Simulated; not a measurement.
In LDA (plane waves, PAW), LaC$_{2}$ in the MoSi2 or CaC2 type structure (I4/mmm) relaxes to a = 3.859 Å, c = 6.495 Å. Against the elements it lies at -0.096 eV/atom, with no fitted shifts.

Electronic character: metallic (no gap).

An equation-of-state fit gives a bulk modulus of 105 GPa. The relaxed-ion elastic constants in GPa are C11 = 153, C12 = 101, C13 = 25.5, C33 = 394, C44 = 11.0, C66 = 74.2. The elastic constants imply a Debye temperature near 346 K. The highest mode at Γ lies at 1687 cm^-1.

Measured, for comparison: ΔH_f (eV/atom) -0.28 [room temperature; 298 K; as given in Amanda Wang, Ryan Kingsbury, Matthew McDermott et al., Scientific Reports (2021), doi:10.1038/s41598-021-94550-5] against -0.10. The calculation is for a static lattice.

The workflow started from a Materials Project entry (that database holds measured and hypothetical structures alike); the Crystallography Open Database files this formula in space group No. 139, but the cells were not matched. Its standing as an ambient phase is unchecked. The cell was relaxed with LDA under the symmetry of its start; its stability against distortions is not shown here. As this level gives no gap, shear constants depend on the k-mesh and smearing (Fermi–Dirac, 0.1 eV here). As this level gives no gap, phonon frequencies hold no LO–TO term and depend on the k-mesh and smearing (Fermi–Dirac, 0.1 eV here). The references are the lowest solids computed at this level, not always the standard phases. Spin–orbit coupling is left out wherever it is not named.

Potentials: the later of the program's two PAW sets.
